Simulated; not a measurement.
A calculation on rock-salt SrSe returned lattice constant a 6.122 Å, bulk modulus 50.0 GPa, cohesive energy 4.83 eV/atom.

For reference: lattice constant a 6.234 Å (measured, room temperature, not corrected to a static lattice; as tabulated in Lucero et al. (2012), arXiv:1111.4515).

Which level of theory produced these numbers?
A. LDA
B. PBE0
C. r²SCAN
D. Hartree–Fock

A, LDA

The others give: Hartree–Fock 6.473 Å, 39.3 GPa, 3.35 eV/atom; r²SCAN 6.274 Å, 44.8 GPa, 4.54 eV/atom; PBE0 6.269 Å, 44.0 GPa, 4.25 eV/atom.

Unless a cell is named, each level is at its own relaxed cell (Hartree–Fock 33.90, LDA 28.68, PBE0 30.80, r²SCAN 30.86 Å³/atom).

Caveats: Hartree–Fock's cell is over a tenth larger in volume than the measured one, in the same rock-salt phase, since the method leaves out electron correlation. The program's density-functional and Hartree–Fock values are scalar-relativistic unless marked +SOC, with PAW data made under PBE.
